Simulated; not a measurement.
C:
```
CELL_PARAMETERS angstrom
      0.00000     1.77682     1.77682
      1.77682     0.00000     1.77682
      1.77682     1.77682     0.00000
ATOMIC_POSITIONS crystal
  C  0.50000 0.50000 0.50000
  C  0.75000 0.75000 0.75000
```

A property workflow with DFT-PBEsol with PAW potentials, all on one shared machine, so costs are rough. They are CPU times relative to one bare SCF run on the 13×13×13 mesh. The meshes differ little, so most of the spread comes from the kind of work in each step.

```json
[
 {"step": "first relaxation (from the unrelaxed cell)", "k-mesh, cutoff": "14×14×14, 420 eV", "relative cost": "70"},
 {"step": "final relaxation", "k-mesh, cutoff": "13×13×13, 420 eV", "relative cost": "2"},
 {"step": "SCF, bands and DOS", "k-mesh, cutoff": "13×13×13, 420 eV", "relative cost": "[?]"},
 {"step": "effective masses", "k-mesh, cutoff": "13×13×13, 420 eV", "relative cost": "1.0"},
 {"step": "optical spectrum (independent particles)", "k-mesh, cutoff": "11×11×11, 420 eV", "relative cost": "6"},
 {"step": "HSE06 SCF and levels", "k-mesh, cutoff": "10×10×10, 420 eV", "relative cost": "50"},
 {"step": "elastic tensor (finite strains)", "k-mesh, cutoff": "13×13×13, 420 eV", "relative cost": "[?]"},
 {"step": "ε∞ and Born charges (DFPT)", "k-mesh, cutoff": "13×13×13, 420 eV", "relative cost": "20"},
 {"step": "six volumes for the equation of state", "k-mesh, cutoff": "13×13×13, 420 eV", "relative cost": "6"}
]
```

Task: Estimate the withheld costs.

Result: 
- elastic tensor (finite strains), relative cost: 20
- SCF, bands and DOS, relative cost: 5

What the dearer levels buy for the gap (measured 5.48 eV: 0 K or low temperature; as given in arXiv:1206.3780):

```json
[
 {"level": "PBEsol", "k-mesh, cutoff": "13×13×13, 420 eV", "gap (eV)": "4.03", "cost per irreducible k-point (with the extra band points)": "1", "miss (eV)": "-1.45"},
 {"level": "HSE06", "k-mesh, cutoff": "10×10×10, 420 eV", "gap (eV)": "5.31", "cost per irreducible k-point (with the extra band points)": "90", "miss (eV)": "-0.17"}
]
```

The cheapest level within 20 % of the measured gap is HSE06. The computed gaps are for static atoms, while zero-point motion lowers the measured gap of diamond noticeably, so both levels fall further short of the static gap than the misses show.

Two routes to the bulk modulus. The equation of state gives 449 GPa at cost 6; the elastic tensor gives K_Reuss = 450 GPa at cost 20, with the shear constants besides. The equation of state is cheaper. The moduli agree within 1 %.

Two routes to ε∞ (mean of the diagonal, meshes as listed). Independent particles give 6.03 at cost 6; DFPT with local fields gives 5.87 at cost 20 (that run also yields Born charges); measured 5.70.

Space group Fd-3m (diamond). The PBEsol relaxation kept the symmetry of its start.

Potentials: the earlier of the program's two PAW sets. The files were generated under PBE; for other functionals the program regenerates the frozen cores, and for LDA and PBEsol the local potential too.
